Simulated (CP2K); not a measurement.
# C4H4O (furan) at r2SCAN/def2-SVP

What is the energy change on altering one bond length of C4H4O (furan) at r2SCAN/def2-SVP? 

Program for the calculation: CP2K 2026.2.

**Experimental background.**

NIST CCCBDB quotes, for the gas: dipole moment 0.66 D.

The results are compared with them further down.

## (1) The molecule

C4H4O has 9 atoms, charge 0, and is taken as a singlet. SMILES: `c1ccoc1`. The coordinates come from a PBE0-D4/def2-TZVP relaxation.

Bond lengths: C1–C2 1.427 Å, C2–C3 1.353 Å, C3–O4 1.351 Å, C1–C5 1.353 Å, O4–C5 1.351 Å, C1–H6 1.078 Å, C2–H7 1.078 Å, C3–H8 1.077 Å, C5–H9 1.077 Å. Some angles: C1–C2–C3 106.0°, C2–C1–C5 106.0°, C2–C3–O4 110.5°, C3–O4–C5 107.0°, C1–C5–O4 110.5°, C1–C2–H7 127.6°, C3–C2–H7 126.5°, C2–C1–H6 127.6°, C5–C1–H6 126.5°, C2–C3–H8 133.4°.

## (2) A single-point energy at r2SCAN/def2-SVP

Input file molecule.xyz:

```xyz
9

C      0.281100     0.977400    -0.084000
C      0.817600    -0.248800    -0.579600
C     -0.000500    -1.224800    -0.122600
O     -1.001000    -0.697400     0.616400
C     -0.817300     0.641100     0.630900
H      0.663600     1.973100    -0.240900
H      1.694300    -0.382300    -1.192800
H     -0.006600    -2.296600    -0.230700
H     -1.542600     1.212000     1.186300
```

Input file job.inp:

```
&GLOBAL
   PROJECT_NAME job
   RUN_TYPE ENERGY
   PRINT_LEVEL MEDIUM
&END GLOBAL

&FORCE_EVAL
   METHOD QS
   &DFT
      BASIS_SET_FILE_NAME ./def2_svp.basis
      POTENTIAL_FILE_NAME POTENTIAL
      &QS
         METHOD GAPW
         EPS_DEFAULT 1.0E-10
      &END QS
      &MGRID
         CUTOFF 280
         REL_CUTOFF 50
         NGRIDS 4
      &END MGRID
      &POISSON
         PERIODIC NONE
         POISSON_SOLVER MULTIPOLE
      &END POISSON
      &SCF
         SCF_GUESS ATOMIC
         EPS_SCF 1.0E-06
         MAX_SCF 40
         &OT
            MINIMIZER CG
            PRECONDITIONER FULL_ALL
         &END OT
         &OUTER_SCF
            EPS_SCF 1.0E-06
            MAX_SCF 10
         &END OUTER_SCF
      &END SCF
      &XC
         &XC_FUNCTIONAL
            &MGGA_X_R2SCAN
            &END MGGA_X_R2SCAN
            &MGGA_C_R2SCAN
            &END MGGA_C_R2SCAN
         &END XC_FUNCTIONAL
      &END XC
      &PRINT
         &MOMENTS
            PERIODIC F
            REFERENCE COM
            MAX_MOMENT 1
         &END MOMENTS
         &MO_CUBES
            NLUMO 1
            NHOMO -1
            WRITE_CUBE F
         &END MO_CUBES
         &LOWDIN ON
         &END LOWDIN
         &HIRSHFELD OFF
         &END HIRSHFELD
      &END PRINT
   &END DFT
   &SUBSYS
      &CELL
         ABC 10.2 11.3 9.4
         PERIODIC NONE
      &END CELL
      &TOPOLOGY
         COORD_FILE_NAME molecule.xyz
         COORD_FILE_FORMAT XYZ
         &CENTER_COORDINATES
         &END CENTER_COORDINATES
      &END TOPOLOGY
      &KIND C
         BASIS_SET def2-SVP
         POTENTIAL ALL
         LEBEDEV_GRID 194
         RADIAL_GRID 100
      &END KIND
      &KIND O
         BASIS_SET def2-SVP
         POTENTIAL ALL
         LEBEDEV_GRID 194
         RADIAL_GRID 100
      &END KIND
      &KIND H
         BASIS_SET def2-SVP
         POTENTIAL ALL
         LEBEDEV_GRID 194
         RADIAL_GRID 100
      &END KIND
   &END SUBSYS
&END FORCE_EVAL
```

The run is started by

```bash
$ OMP_NUM_THREADS=1 cp2k.psmp -i job.inp -o job.out
```

Log:

```text
CP2K| version string:                                       CP2K version 2026.2
[...]
 GLOBAL| Method name                                                        CP2K
[...]
 GLOBAL| Run type                                                         ENERGY
[...]
 DFT| Spin restricted Kohn-Sham (RKS) calculation                            RKS
 DFT| Multiplicity                                                             1
[...]
 DFT| Charge                                                                   0
[...]
 FUNCTIONAL| MGGA_X_R2SCAN:
[...]
 FUNCTIONAL| MGGA_C_R2SCAN:
[...]
 QS| Method:                                                                GAPW
[...]
 QS| Density cutoff [a.u.]:                                                140.0
[...]
 QS| Relative density cutoff [a.u.]:                                        25.0
[...]
                             - Atoms:                                          9
[...]
                             - Spherical basis functions:                     90
[...]
 Number of electrons:                                                         36
[...]
     1 OT CG       0.15E+00    1.5     0.24306270      -219.5072707560 -2.20E+02
[...]
    30 OT CG       0.94E-01    1.6     0.00000068      -229.7220274512 -3.89E-12
  *** SCF run converged in    30 steps ***
[...]
  Overlap energy of the core charge distribution:               0.00001166849972
  Self energy of the core charge distribution:               -195.00300253955095
  Core Hamiltonian energy:                                    -33.49652351198025
  Hartree energy:                                              70.64156026966636
  Exchange-correlation energy:                                -12.92808911032709
[...]
                     Mulliken Population Analysis
 #  Atom  Element  Kind  Atomic population                           Net charge
       1     C        1          6.068762                             -0.068762
       2     C        1          6.068557                             -0.068557
       3     C        1          5.878920                              0.121080
       4     O        2          8.228843                             -0.228843
       5     C        1          5.878841                              0.121159
       6     H        3          0.974203                              0.025797
       7     H        3          0.973265                              0.026735
       8     H        3          0.964458                              0.035542
       9     H        3          0.964151                              0.035849
 # Total charge                             36.000000                  0.000000
[...]
  Dipole moment [Debye]
    X=  0.3896827E+00 Y=  0.2657683E+00 Z= -0.2376355E+00  Total=      0.5281628
[...]
 HOMO - LUMO gap [eV] :    5.427845
 ENERGY| Total FORCE_EVAL ( QS ) energy [hartree]           -229.722027451157601
[...]
```

Run time: 79 s. Hardware: 1 thread of Arm Neoverse V1, shared host; peak memory 0.64 GiB.

## (3) The distorted shape

Input file run.inp:

```
&FORCE_EVAL
  METHOD QUICKSTEP
  &DFT
    BASIS_SET_FILE_NAME ./def2_svp.basis
    POTENTIAL_FILE_NAME POTENTIAL
    CHARGE 0
    MULTIPLICITY 1
    &QS
      METHOD GAPW
      EPS_DEFAULT 1.0E-10
    &END QS
    # plane-wave cutoff in Ry
    &MGRID
      CUTOFF 280
      REL_CUTOFF 50
      NGRIDS 4
    &END MGRID
    # isolated system
    &POISSON
      PERIODIC NONE
      POISSON_SOLVER MULTIPOLE
    &END POISSON
    # self-consistent field
    &SCF
      SCF_GUESS ATOMIC
      EPS_SCF 1.0E-06
      MAX_SCF 50
      &OT ON
        MINIMIZER CG
        PRECONDITIONER FULL_ALL
      &END OT
      &OUTER_SCF
        EPS_SCF 1.0E-06
        MAX_SCF 10
      &END OUTER_SCF
    &END SCF
    # exchange and correlation
    &XC
      &XC_FUNCTIONAL
        &MGGA_X_R2SCAN
        &END MGGA_X_R2SCAN
        &MGGA_C_R2SCAN
        &END MGGA_C_R2SCAN
      &END XC_FUNCTIONAL
    &END XC
    # extra output
    &PRINT
      &MOMENTS
        PERIODIC F
        REFERENCE COM
        MAX_MOMENT 1
      &END MOMENTS
      &MO_CUBES
        NLUMO 3
        NHOMO -1
        WRITE_CUBE F
      &END MO_CUBES
      &LOWDIN ON
      &END LOWDIN
      &HIRSHFELD OFF
      &END HIRSHFELD
      &MO_MOLDEN ON
        NDIGITS 8
        NLUMO 3
      &END MO_MOLDEN
    &END PRINT
  &END DFT
  &SUBSYS
    # vacuum box
    &CELL
      ABC [angstrom] 10.6 11.3 9.7
      PERIODIC NONE
    &END CELL
    &COORD
      C      0.643772     0.691933    -0.361717
      C      1.180272    -0.534267    -0.857317
      C      0.362172    -1.510267    -0.400317
      O     -0.638328    -0.982867     0.338683
      C     -0.454628     0.355633     0.353183
      H      1.026272     1.687633    -0.518617
      H      2.056972    -0.667767    -1.470517
      H      0.356072    -2.582067    -0.508417
      H     -1.542600     1.212000     1.186300
    &END COORD
    &TOPOLOGY
      &CENTER_COORDINATES
      &END CENTER_COORDINATES
    &END TOPOLOGY
    &KIND C
      BASIS_SET def2-SVP
      POTENTIAL ALL
      LEBEDEV_GRID 194
      RADIAL_GRID 100
    &END KIND
    &KIND O
      BASIS_SET def2-SVP
      POTENTIAL ALL
      LEBEDEV_GRID 194
      RADIAL_GRID 100
    &END KIND
    &KIND H
      BASIS_SET def2-SVP
      POTENTIAL ALL
      LEBEDEV_GRID 194
      RADIAL_GRID 100
    &END KIND
  &END SUBSYS
&END FORCE_EVAL

&GLOBAL
  PROJECT_NAME run
  RUN_TYPE ENERGY
  PRINT_LEVEL MEDIUM
&END GLOBAL
```

The run is started by

```bash
$ OMP_NUM_THREADS=1 cp2k.psmp -i run.inp -o run.out
```

Log (excerpt; [...] marks lines left out):

```text
CP2K| version string:                                       CP2K version 2026.2
[...]
 GLOBAL| Method name                                                        CP2K
[...]
 GLOBAL| Run type                                                         ENERGY
[...]
 DFT| Spin restricted Kohn-Sham (RKS) calculation                            RKS
 DFT| Multiplicity                                                             1
[...]
 DFT| Charge                                                                   0
[...]
 FUNCTIONAL| MGGA_X_R2SCAN:
[...]
 FUNCTIONAL| MGGA_C_R2SCAN:
[...]
 QS| Method:                                                                GAPW
[...]
 QS| Density cutoff [a.u.]:                                                140.0
[...]
 QS| Relative density cutoff [a.u.]:                                        25.0
[...]
                             - Atoms:                                          9
[...]
                             - Spherical basis functions:                     90
[...]
 Number of electrons:                                                         36
[...]
     1 OT CG       0.15E+00    1.6     0.27564821      -217.0763981482 -2.17E+02
[...]
    33 OT CG       0.15E+00    1.7     0.00000091      -229.6426355420 -2.18E-10
  *** SCF run converged in    33 steps ***
[...]
  Overlap energy of the core charge distribution:               0.00001045011111
  Self energy of the core charge distribution:               -195.00300253955095
  Core Hamiltonian energy:                                    -33.81551323783908
  Hartree energy:                                              70.92356490974014
  Exchange-correlation energy:                                -12.79182663011866
[...]
 WARNING : did not converge in ot_eigensolver
 number of iterations          299  exceeded maximum
 current gradient / target gradient   1.9938648434439381E-005  /    1.0000000000000001E-005
[...]
                     Mulliken Population Analysis
 #  Atom  Element  Kind  Atomic population                           Net charge
       1     C        1          6.096797                             -0.096797
[...]
  Dipole moment [Debye]
    X=  0.5331079E+00 Y=  0.1331358E+00 Z= -0.3507562E+00  Total=      0.6518889
[...]
 HOMO - LUMO gap [eV] :    4.552745
 ENERGY| Total FORCE_EVAL ( QS ) energy [hartree]           -229.642635541978592
[...]
```

Run time: 90 s. Hardware: 1 thread of Arm Neoverse V1, shared host; peak memory 0.66 GiB.

## (4) Results

Level: r2SCAN/def2-SVP.

```
                                                         quantity          value
                                        first shape: total energy  -229.72203 Eh
                                       first shape: dipole moment         0.53 D
                                         first shape: HOMO energy       -5.79 eV
                                         first shape: LUMO energy       -0.36 eV
                                       first shape: HOMO–LUMO gap        5.43 eV
                                    distorted shape: total energy  -229.64264 Eh
                                   distorted shape: dipole moment         0.65 D
                                     distorted shape: HOMO energy       -5.86 eV
                                     distorted shape: LUMO energy       -1.30 eV
                                   distorted shape: HOMO–LUMO gap        4.55 eV
energy change with the C5–H9 bond stretched from 1.077 to 1.616 Å       2.160 eV
```

In words: With the C5–H9 bond stretched from 1.077 to 1.616 Å the energy rises by 2.16 eV (50 kcal/mol). The first shape isn't relaxed at this level, so the change isn't measured from a minimum. The measured dipole moment is 0.66 D (NIST CCCBDB); the computed value is 0.13 D (20 %) too low.
